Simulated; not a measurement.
# AlBH2 (triplet): correlated methods under varied settings at distance B1–Al2 = 4.176 Å

What do other methods and options give for AlBH2 (triplet) at this geometry, and how long do they take?

Program: an electronic-structure code, Gaussian basis. Level of theory: the settings change from run to run. These are calculated values, not measurements.

16 further runs of the same task are left out: 10 that didn't finish, 6 set aside as unsound or not needed.

## Step 1: What is computed

The geometry derives from a PBE0/def2-TZVP stationary point (not a proven minimum). One bond is set to the value named and the two fragments are kept rigid.

4 atoms, charge 0, spin multiplicity 3.

Atoms are counted from 1 here; the program's logs count them from 0.

Bond lengths: B1–H3 1.183 Å, Al2–H4 1.571 Å.

## Step 2: CISD/cc-pVTZ

Contents of in.yaml:

```yaml
crystal:
  periodic: [false, false, false]
  atoms:
    - {symbol: B, position_ang: [0.000000, 0.000000, 2.184922]}
    - {symbol: Al, position_ang: [0.000000, 0.000000, -1.991078]}
    - {symbol: H, position_ang: [0.000000, 0.000000, 3.368010]}
    - {symbol: H, position_ang: [0.000000, 0.000000, -3.561856]}
basis:
  gaussian: {orbitals: cc-pVTZ}
magnetization: {spin_polarized: false, initial_magnetization: 2}
correlation: {active_space: {ras: {orbitals: [3, 2, 81], electrons: 8, max_holes: 2, max_particles: 2}, fixed_orbitals: true}}
scf: {lower_state_search: light}
```

Started as:

```sh
> dft run in.yaml --threads 1 --pin off --events-out ev --progress --plain --max-ram 2393MiB
```

Log:

```text
Functional definition: HF
  name "HF"
  cite "Fock, Z. Phys. 61, 126 (1930) doi:10.1007/BF01340294"
  parent pbe
  exchange = exact_x
  correlation = 0
542 factors; integrals over basis functions are off by at most 1.8e-3 eV
mean field evaluation 1: about -7277.3593 eV, gradient 1.1e1 eV
mean field evaluation 2: about -7277.3603 eV, gradient 1.1e1 eV
mean field evaluation 4: about -7278.2794 eV, gradient 8.0e0 eV
mean field evaluation 8: about -7280.1882 eV, gradient 5.2e0 eV
mean field evaluation 16: about -7281.0786 eV, gradient 1.1e-2 eV
mean field evaluation 32: about -7280.3513 eV, gradient 2.6e-2 eV
mean field evaluation 64: about -7281.0719 eV, gradient 2.9e-1 eV
mean field -7281.07864112 eV, -267.5747047688 hartree, gradient 1.7e-6 eV, S^2 2.000000; 4 other end points of the search recorded, 0 dependent functions left out
reference -7281.07864112 eV, -267.5747047688 hartree; 11, 9 occupied and 81, 83 virtual orbitals, 542 factors
state -7284.86902929 eV, -267.7139989647 hartree
Total energy: -7284.86902929 eV, -267.7139989647 hartree
```

Run time: 8 s. Hardware: 1 thread of Arm Neoverse V2, shared host; peak memory 0.3 GiB.

From the report: 150,664 determinants.

## Step 3: NEVPT4(SD)(4,5)/6-31G

Contents of in.yaml:

```yaml
crystal:
  periodic: [false, false, false]
  atoms:
    - {symbol: B, position_ang: [0.000000, 0.000000, 2.184922]}
    - {symbol: Al, position_ang: [0.000000, 0.000000, -1.991078]}
    - {symbol: H, position_ang: [0.000000, 0.000000, 3.368010]}
    - {symbol: H, position_ang: [0.000000, 0.000000, -3.561856]}
basis:
  gaussian: {orbitals: 6-31G}
magnetization: {spin_polarized: false, initial_magnetization: 2}
correlation: {method: fic_nevpt4_sd, electrons: outside_noble_gas, active_space: {window: {electrons: 4, orbitals: 5}, states: [{multiplicity: 3, weights: [1, 1, 1, 0.5]}]}}
```

The command is unchanged.

Log (excerpt; [...] marks lines left out):

```text
Functional definition: HF
  name "HF"
  cite "Fock, Z. Phys. 61, 126 (1930) doi:10.1007/BF01340294"
  parent pbe
[...]
536 factors; integrals over basis functions are off by at most 1.5e-7 eV
[...]
mean field -7279.69015706 eV, -267.5236789206 hartree, gradient 1.9e-6 eV, S^2 2.000000; 5 other end points of the search recorded, 0 dependent functions left out
reference -7279.69015706 eV, -267.5236789206 hartree; 11, 9 occupied and 15, 17 virtual orbitals, 536 factors
state -7279.88042873 eV, -267.5306712758 hartree
state -7279.87916936 eV, -267.5306249946 hartree
state -7279.41195517 eV, -267.5134551899 hartree
state -7278.58923336 eV, -267.4832207210 hartree
state -7279.88042873 eV, -267.5306712758 hartree; corrected -7281.70808819 eV, -267.5978365219 hartree
state -7279.87916936 eV, -267.5306249946 hartree; corrected -7281.70926988 eV, -267.5978799483 hartree
[...]
state -7279.97628870 eV, -267.5341940646 hartree
state -7279.23078682 eV, -267.5067973758 hartree
state -7279.22511679 eV, -267.5065890060 hartree
state -7278.57700417 eV, -267.4827713066 hartree
state -7279.97628870 eV, -267.5341940646 hartree; corrected -7281.74383298 eV, -267.5991501186 hartree
state -7279.23078682 eV, -267.5067973758 hartree; corrected -7281.14080572 eV, -267.5769892757 hartree
state -7279.22511679 eV, -267.5065890060 hartree; corrected -7281.13701067 eV, -267.5768498104 hartree
state -7278.57700417 eV, -267.4827713066 hartree; corrected -7280.26432519 eV, -267.5447792104 hartree
state -7279.88042873 eV, -267.5306712758 hartree; corrected -7281.70808819 eV, -267.5978365219 hartree
state -7279.87916936 eV, -267.5306249946 hartree; corrected -7281.70926988 eV, -267.5978799483 hartree
state -7279.41195517 eV, -267.5134551899 hartree; corrected -7281.20951825 eV, -267.5795144147 hartree
state -7278.58923336 eV, -267.4832207210 hartree; corrected -7280.26177641 eV, -267.5446855443 hartree
[...]
Total energy: -7281.35936129 eV, -267.5850210449 hartree
```

It took 1.9 s on 1 thread of Arm Neoverse V2, shared host.

From the report: 24 determinants; active occupations (of the averaged states) 1.57, 1.22, 0.47, 0.45, 0.30.

## Step 4: CCSD(T) on UHF/6-31G

Contents of in.yaml:

```yaml
crystal:
  periodic: [false, false, false]
  atoms:
    - {symbol: B, position_ang: [0.000000, 0.000000, 2.184922]}
    - {symbol: Al, position_ang: [0.000000, 0.000000, -1.991078]}
    - {symbol: H, position_ang: [0.000000, 0.000000, 3.368010]}
    - {symbol: H, position_ang: [0.000000, 0.000000, -3.561856]}
basis:
  gaussian: {orbitals: 6-31G}
magnetization: {spin_polarized: true, initial_magnetization: 2}
correlation: {method: ccsd_t, electrons: outside_noble_gas}
scf: {lower_state_search: off}
output: {forces: true}
```

The command is unchanged.

Log (excerpt; [...] marks lines left out):

```text
Functional definition: HF
  name "HF"
  cite "Fock, Z. Phys. 61, 126 (1930) doi:10.1007/BF01340294"
  parent pbe
[...]
328 factors; integrals over basis functions are off by at most 2.6e-4 eV
[...]
mean field -7279.70131370 eV, -267.5240889198 hartree, gradient 9.3e-10 eV, S^2 2.078719; 3 other end points of the search recorded, 0 dependent functions left out
6 core orbitals not correlated: weight in the atoms' cores, before any rotation towards them, 1.000 or more for the frozen orbitals, at most 0.000 for the correlated occupied ones
reference -7279.70131370 eV, -267.5240889198 hartree; 5, 3 occupied and 15, 17 virtual orbitals, 328 factors
second order -1.36011767 eV of doubles, -0.00000000 eV of singles
cycle   1  -1.79139230 eV  change   -4.3e-1 eV  update   7.3e-2
[...]
cycle   5  -2.13093843 eV  change   -1.6e-9 eV  update   5.8e-9
perturbative correction -0.01836965 eV, -0.0006750722 hartree
[...]
Total energy: -7281.85062179 eV, -267.6030745350 hartree
Atom 0 at     0.000000     0.000000     2.184922 Å, force     0.000000     0.000041    -0.605962 eV/Å
Atom 1 at     0.000000     0.000000    -1.991078 Å, force    -0.000000    -0.000079     1.720665 eV/Å
Atom 2 at     0.000000     0.000000     3.368010 Å, force    -0.000000    -0.000016     0.622326 eV/Å
Atom 3 at     0.000000     0.000000    -3.561856 Å, force     0.000000     0.000054    -1.737029 eV/Å
Dipole moment:     0.000000     0.000028    -0.075294 e Å
Checks for a lower state left out: starts, cluster_reference, orbital_swaps, neighbouring_geometries, increment
```

It took 1.1 s on 1 thread of Arm Neoverse V2, shared host.

From the report: ⟨S²⟩ of the determinant 2.079 (pure triplet: 2.00); correlation -2.1493 eV; T1 0.045; largest double amplitude 0.10.

## Step 5: NEVPT4(SD)(6,5)/6-31G

in.yaml: that of step 4 with these lines changed.

```diff
@@ -9,5 +9,3 @@
   gaussian: {orbitals: 6-31G}
-magnetization: {spin_polarized: true, initial_magnetization: 2}
-correlation: {method: ccsd_t, electrons: outside_noble_gas}
-scf: {lower_state_search: off}
-output: {forces: true}
+magnetization: {spin_polarized: false, initial_magnetization: 2}
+correlation: {method: fic_nevpt4_sd, electrons: outside_noble_gas, active_space: {window: {electrons: 6, orbitals: 5}}}
```

Same command.

Log (excerpt; [...] marks lines left out):

```text
Functional definition: HF
  name "HF"
  cite "Fock, Z. Phys. 61, 126 (1930) doi:10.1007/BF01340294"
  parent pbe
[...]
328 factors; integrals over basis functions are off by at most 2.6e-4 eV
[...]
mean field -7279.69010834 eV, -267.5236771305 hartree, gradient 9.0e-6 eV, S^2 2.000000; 5 other end points of the search recorded, 0 dependent functions left out
reference -7279.69010834 eV, -267.5236771305 hartree; 11, 9 occupied and 15, 17 virtual orbitals, 328 factors
state -7280.11511713 eV, -267.5392959151 hartree
state -7280.11511713 eV, -267.5392959151 hartree; corrected -7281.66535717 eV, -267.5962661860 hartree
state -7280.08631131 eV, -267.5382373210 hartree
state -7280.08631131 eV, -267.5382373210 hartree; corrected -7281.64675146 eV, -267.5955824389 hartree
state -7280.11511713 eV, -267.5392959151 hartree; corrected -7281.66535717 eV, -267.5962661860 hartree
state -7280.01902392 eV, -267.5357645550 hartree
state -7280.01902392 eV, -267.5357645550 hartree; corrected -7281.67013305 eV, -267.5964416963 hartree
state -7280.01902392 eV, -267.5357645550 hartree; corrected -7281.67013305 eV, -267.5964416963 hartree
state -7279.38079413 eV, -267.5123100429 hartree
state -7279.38079413 eV, -267.5123100429 hartree; corrected -7281.09635449 eV, -267.5753557231 hartree
state -7280.01902392 eV, -267.5357645550 hartree; corrected -7281.67013305 eV, -267.5964416963 hartree
the orbitals are reached from a further start. From the first start the search ends at -7280.11511710 eV, -267.5392959141 hartree
WARN: the results are in doubt because another end's mean lies 0.096 eV lower, and its corrected mean 0.005 eV higher
Total energy: -7281.67013305 eV, -267.5964416963 hartree
In doubt: another end's mean lies 0.096 eV lower, and its corrected mean 0.005 eV higher
```

It took 1.6 s on 1 thread of Arm Neoverse V2, shared host.

From the report: 24 determinants; active occupations 2.00, 1.94, 1.00, 1.00, 0.06. The program marks this result as in doubt; its last lines say why.

## Step 6: BCCD/6-31++G**

in.yaml: that of step 5 with these lines changed.

```diff
@@ -8,4 +8,6 @@
 basis:
-  gaussian: {orbitals: 6-31G}
+  gaussian: {orbitals: "6-31++G**"}
 magnetization: {spin_polarized: false, initial_magnetization: 2}
-correlation: {method: fic_nevpt4_sd, electrons: outside_noble_gas, active_space: {window: {electrons: 6, orbitals: 5}}}
+hamiltonian: {xc: {name: PBE0}}
+correlation: {method: bccd, electrons: valence}
+output: {forces: true}
```

Same command.

Log (excerpt; [...] marks lines left out):

```text
Functional definition: PBE0
  name "PBE0"
  cite "Adamo & Barone, J. Chem. Phys. 110, 6158 (1999) doi:10.1063/1.478522"
  cite "Perdew, Burke & Ernzerhof, Phys. Rev. Lett. 77, 3865 (1996) doi:10.1103/PhysRevLett.77.3865"
  parent pbe
[...]
460 factors; integrals over basis functions are off by at most 1.7e-3 eV
[...]
mean field -7293.99617879 eV, -268.0494155223 hartree, gradient 1.8e-6 eV, S^2 2.000000; 1 other end points of the search recorded, 0 dependent functions left out
[...]
6 core orbitals not correlated: weight in the atoms' cores, before any rotation towards them, 1.000 or more for the frozen orbitals, at most 0.000 for the correlated occupied ones
reference -7280.10660625 eV, -267.5389831464 hartree; 5, 3 occupied and 43, 45 virtual orbitals, 460 factors
second order -2.58945657 eV of doubles, -0.12946367 eV of singles
cycle   1  -3.25969222 eV  change   -5.4e-1 eV  update   7.0e-2
[...]
cycle  17  -3.53693823 eV  change   -2.8e-8 eV  update   1.1e-6
[...]
Total energy: -7283.64354449 eV, -267.6689632290 hartree
Atom 0 at     0.000000     0.000000     2.184922 Å, force    -0.000000     0.000000    -0.148252 eV/Å
Atom 1 at     0.000000     0.000000    -1.991078 Å, force    -0.000000     0.000000     0.991741 eV/Å
Atom 2 at     0.000000     0.000000     3.368010 Å, force     0.000000     0.000000     0.152432 eV/Å
Atom 3 at     0.000000     0.000000    -3.561856 Å, force    -0.000000     0.000000    -0.995921 eV/Å
Dipole moment:    -0.000000     0.000000    -0.016210 e Å
```

It took 11 s on 1 thread of Arm Neoverse V2, shared host.

From the report: correlation -3.5369 eV; largest double amplitude 0.07.

## Step 7: NEVPT4(SD)(6,8)/STO-3G

in.yaml: that of step 6 with these lines changed.

```diff
@@ -8,6 +8,4 @@
 basis:
-  gaussian: {orbitals: "6-31++G**"}
+  gaussian: {orbitals: STO-3G, fitting: {mean_field: def2-universal-jkfit}}
 magnetization: {spin_polarized: false, initial_magnetization: 2}
-hamiltonian: {xc: {name: PBE0}}
-correlation: {method: bccd, electrons: valence}
-output: {forces: true}
+correlation: {method: fic_nevpt4_sd, electrons: outside_noble_gas, active_space: {window: {electrons: 6, orbitals: 8}}}
```

The command is unchanged.

Log (excerpt; [...] marks lines left out):

```text
Functional definition: HF
  name "HF"
  cite "Fock, Z. Phys. 61, 126 (1930) doi:10.1007/BF01340294"
  parent pbe
[...]
239 factors; integrals over basis functions are off by at most 7.0e-3 eV
[...]
mean field -7190.61426748 eV, -264.2502003563 hartree, gradient 3.2e-7 eV, S^2 2.000000; 3 other end points of the search recorded, 0 dependent functions left out
reference -7190.61426748 eV, -264.2502003563 hartree; 11, 9 occupied and 5, 7 virtual orbitals, 239 factors
state -7191.89932844 eV, -264.2974254758 hartree
state -7191.89932844 eV, -264.2974254758 hartree; corrected -7192.31484905 eV, -264.3126955767 hartree
state -7191.75786110 eV, -264.2922266468 hartree
state -7191.75786110 eV, -264.2922266468 hartree; corrected -7192.27671096 eV, -264.3112940277 hartree
state -7191.89932844 eV, -264.2974254758 hartree; corrected -7192.31484905 eV, -264.3126955767 hartree
state -7191.81778477 eV, -264.2944288011 hartree
state -7191.81778477 eV, -264.2944288011 hartree; corrected -7192.26574035 eV, -264.3108908649 hartree
state -7191.89932844 eV, -264.2974254758 hartree; corrected -7192.31484905 eV, -264.3126955767 hartree
[...]
Total energy: -7192.31484905 eV, -264.3126955767 hartree
```

Run time: 13 s. Hardware: 1 thread of Arm Neoverse V2, shared host.

From the report: 784 determinants; active occupations 1.97, 1.92, 1.00, 1.00, 0.04, 0.04, 0.02, 0.01.

## Step 8: CCSDT(Q)/B on ROHF/6-31G

Contents of in.yaml:

```yaml
crystal:
  periodic: [false, false, false]
  atoms:
    - {symbol: B, position_ang: [0.000000, 0.000000, 2.184922]}
    - {symbol: Al, position_ang: [0.000000, 0.000000, -1.991078]}
    - {symbol: H, position_ang: [0.000000, 0.000000, 3.368010]}
    - {symbol: H, position_ang: [0.000000, 0.000000, -3.561856]}
basis:
  gaussian: {orbitals: 6-31G, fitting: {mean_field: def2-universal-jkfit}}
magnetization: {spin_polarized: false, initial_magnetization: 2}
correlation: {method: ccsdt_q_b, electrons: outside_noble_gas}
```

The command is unchanged.

Log (excerpt; [...] marks lines left out):

```text
Functional definition: HF
  name "HF"
  cite "Fock, Z. Phys. 61, 126 (1930) doi:10.1007/BF01340294"
  parent pbe
[...]
239 factors; integrals over basis functions are off by at most 9.5e-2 eV
[...]
mean field -7279.69003519 eV, -267.5236744420 hartree, gradient 8.5e-7 eV, S^2 2.000000; 5 other end points of the search recorded, 0 dependent functions left out
[...]
determinant -7279.69003519 eV, -267.5236744420 hartree, with singles and doubles -7281.83220958 eV, -267.6023978987 hartree
determinant -7278.91097929 eV, -267.4950446660 hartree, with singles and doubles -7281.32223654 eV, -267.5836567354 hartree
determinant -7279.69003519 eV, -267.5236744420 hartree, with singles and doubles -7281.83248063 eV, -267.6024078597 hartree
determinant -7278.91097929 eV, -267.4950446660 hartree, with singles and doubles -7281.32491852 eV, -267.5837552964 hartree
6 core orbitals not correlated: weight in the atoms' cores, before any rotation towards them, 1.000 or more for the frozen orbitals, at most 0.000 for the correlated occupied ones
reference -7279.69003519 eV, -267.5236744420 hartree; 5, 3 occupied and 15, 17 virtual orbitals, 239 factors
second order -1.39594717 eV of doubles, -0.00561395 eV of singles
cycle   1  -1.84604841 eV  change   -4.4e-1 eV  update   7.3e-2
[...]
cycle  26  -2.17059867 eV  change   -1.0e-7 eV  update   9.2e-7
perturbative correction -0.00143073 eV, -0.0000525783 hartree
Total energy: -7281.86206459 eV, -267.6034950501 hartree
```

It took 2.7 s on 1 thread of Arm Neoverse V2, shared host.

From the report: correlation -2.1720 eV; T1 0.016; largest double amplitude 0.10.

## Step 9: MP2 on ROHF/6-31G

in.yaml: that of step 8 with these lines changed.

```diff
@@ -8,4 +8,4 @@
 basis:
-  gaussian: {orbitals: 6-31G, fitting: {mean_field: def2-universal-jkfit}}
+  gaussian: {orbitals: 6-31G}
 magnetization: {spin_polarized: false, initial_magnetization: 2}
-correlation: {method: ccsdt_q_b, electrons: outside_noble_gas}
+correlation: {method: mp2, electrons: valence}
```

Launched as before.

Log (excerpt; [...] marks lines left out):

```text
Functional definition: HF
  name "HF"
  cite "Fock, Z. Phys. 61, 126 (1930) doi:10.1007/BF01340294"
  parent pbe
[...]
328 factors; integrals over basis functions are off by at most 2.6e-4 eV
[...]
mean field -7279.69010834 eV, -267.5236771305 hartree, gradient 9.0e-6 eV, S^2 2.000000; 5 other end points of the search recorded, 0 dependent functions left out
[...]
6 core orbitals not correlated: weight in the atoms' cores, before any rotation towards them, 1.000 or more for the frozen orbitals, at most 0.000 for the correlated occupied ones
reference -7279.69010834 eV, -267.5236771305 hartree; 5, 3 occupied and 15, 17 virtual orbitals, 328 factors
second order -1.39762642 eV of doubles, -0.00561220 eV of singles
Total energy: -7281.09334697 eV, -267.5752451989 hartree
```

Wall time 0.66 s (1 thread of Arm Neoverse V2, shared host).

## Step 10: BCCD on ROHF/6-31G

in.yaml: that of step 9 with these lines changed.

```diff
@@ -10,2 +10,3 @@
 magnetization: {spin_polarized: false, initial_magnetization: 2}
-correlation: {method: mp2, electrons: valence}
+correlation: {method: bccd, electrons: outside_noble_gas}
+accuracy: high
```

The command is unchanged.

Log (excerpt; [...] marks lines left out):

```text
Functional definition: HF
  name "HF"
  cite "Fock, Z. Phys. 61, 126 (1930) doi:10.1007/BF01340294"
  parent pbe
[...]
552 factors; integrals over basis functions are off by at most 2.9e-9 eV
[...]
mean field -7279.69015710 eV, -267.5236789221 hartree, gradient 9.4e-9 eV, S^2 2.000000; 5 other end points of the search recorded, 0 dependent functions left out
[...]
determinant -7279.69015710 eV, -267.5236789221 hartree, with singles and doubles -7281.83197860 eV, -267.6023894105 hartree
determinant -7278.91112190 eV, -267.4950499065 hartree, with singles and doubles -7281.32226312 eV, -267.5836577123 hartree
determinant -7279.69015710 eV, -267.5236789221 hartree, with singles and doubles -7281.83224806 eV, -267.6023993132 hartree
determinant -7278.91112190 eV, -267.4950499065 hartree, with singles and doubles -7281.32494039 eV, -267.5837561000 hartree
6 core orbitals not correlated: weight in the atoms' cores, before any rotation towards them, 1.000 or more for the frozen orbitals, at most 0.000 for the correlated occupied ones
reference -7279.69015710 eV, -267.5236789221 hartree; 5, 3 occupied and 15, 17 virtual orbitals, 552 factors
second order -1.39765521 eV of doubles, -0.00561233 eV of singles
cycle   1  -2.14362492 eV  change   -1.5e-3 eV  update   1.7e-3
[...]
cycle  25  -2.14323059 eV  change  -1.9e-10 eV  update  2.0e-10
Total energy: -7281.83338769 eV, -267.6024411936 hartree
```

It took 1.6 s on 1 thread of Arm Neoverse V2, shared host.

From the report: correlation -2.1432 eV; largest double amplitude 0.10.

## Step 11: The runs in one table

Where basis and cores are those of an earlier FCI/6-31G run (-7281.8625 eV), and the state is the same kind, the miss against it is given. † marks a result that the program doubts.

```csv
level,correlated,functions,energy (eV),from FCI (meV),time
CISD/cc-pVTZ,valence,92,-7284.8690,,8 s
"NEVPT4(SD)(4,5)/6-31G (mean of several states)",outside noble gas,26,-7281.3594,,1.9 s
CCSD(T) on UHF/6-31G,outside noble gas,26,-7281.8506,11.9,1.1 s
"NEVPT4(SD)(6,5)/6-31G †",outside noble gas,26,-7281.6701,192.4,1.6 s
BCCD/6-31++G** (on PBE0 orbitals),valence,54,-7283.6435,,11 s
"NEVPT4(SD)(6,8)/STO-3G",outside noble gas,16,-7192.3148,,13 s
CCSDT(Q)/B on ROHF/6-31G,outside noble gas,26,-7281.8621,0.4,2.7 s
MP2 on ROHF/6-31G,valence,26,-7281.0933,769.2,0.66 s
BCCD on ROHF/6-31G,outside noble gas,26,-7281.8334,29.1,1.6 s
```

## Step 12: Outcome

```
quantity                         value
    runs                             9
quickest     MP2 on ROHF/6-31G, 0.66 s
 slowest  NEVPT4(SD)(6,8)/STO-3G, 13 s
```

In words: Total energies in different bases, with other cores or another treatment of relativity can't be set against each other. NEVPT4(SD)(6,8)/STO-3G took 19 times as long as MP2 on ROHF/6-31G; the jobs differ in more than the method. Among the correlated runs with a miss given, it spans +0 to +769 meV.
